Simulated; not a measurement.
With PBEsol (plane waves, PAW), Zr₃N₄ in the cubic phase (I-43d; Zr on 12a, N on 16c) relaxes to a = 6.703 Å. Against the elements it lies at -1674 meV/atom, with no fitted shifts.

It is gapped at this level: 0.76 eV (direct). The valence maximum lies at Γ and the conduction minimum at Γ. HSE06 on the same cell gives 1.68 eV. Gap from PBEsol with spin–orbit coupling: 0.73 eV.

The relaxed-ion elastic constants in GPa are C11 = 436, C12 = 150, C44 = 141. The elastic constants imply a Debye temperature near 662 K. Perturbation theory gives ε∞ = 13.2. Born charges are Zr +4.96, N -3.72 e. Bader charges are Zr +2.17, N -1.63 e.

Measured, for comparison: gap (eV) 1.60 [N 1s X-ray absorption and emission; temperature not stated; as given in Mikhail Yablonskikh, Dmytro Dzivenko, Judith Bourguille et al., physica status solidi (a) (2013), doi:10.1002/pssa.201330338] against 0.76 (0.73 with spin–orbit coupling); HSE06 1.68. The calculation is for a static lattice.

The PBEsol relaxation kept the symmetry of its start. The run is not spin-polarised. The references are the lowest solids computed at this level, not always the standard phases (solids in place of the gases). Spin–orbit coupling is left out wherever it is not named.

Potentials: the later of the program's two PAW sets.
